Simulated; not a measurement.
## Work function of the (111) face of fcc Ag: levels of theory against measurement

Reference value: 4.53 ± 0.07 eV (measured, temperature not stated, our sources range from 4.53 to 4.75; as tabulated in Patra et al. (2017), arXiv:1702.08515).

```
level (code)     value (eV)  difference (eV)
---------------  ----------  ---------------
LDA           4.89            +0.36
PBE           4.43            -0.10
PBEsol        4.59           +0.060
RPBE          4.22            -0.31
r²SCAN        4.40            -0.13
HSE06         4.28            -0.25
```

Once the reference is moved by up to 0.22 eV (a margin picked here for doubts on the reference and the settings, and for temperature and zero-point motion) and values within 0.033 eV count as equal, the nearest can be PBEsol (+0.060 eV), PBE (-0.10 eV), r²SCAN (-0.13 eV), HSE06 (-0.25 eV) or LDA (+0.36 eV).

Computed faces are unreconstructed. RPBE: the PAW data were made under another functional than the one run. HSE06: exact exchange on metals is sensitive to the k mesh and can open a false gap. HSE06: the run warned that the count of filled bands differs between k points. Values are at the level's own relaxed cell; HSE06 at the r²SCAN cell. The program's density-functional and Hartree–Fock values are scalar-relativistic unless marked +SOC, with PAW data made under PBE.

Differences are worked out from the printed values.

The program is a quantum-chemistry and plane-wave code.
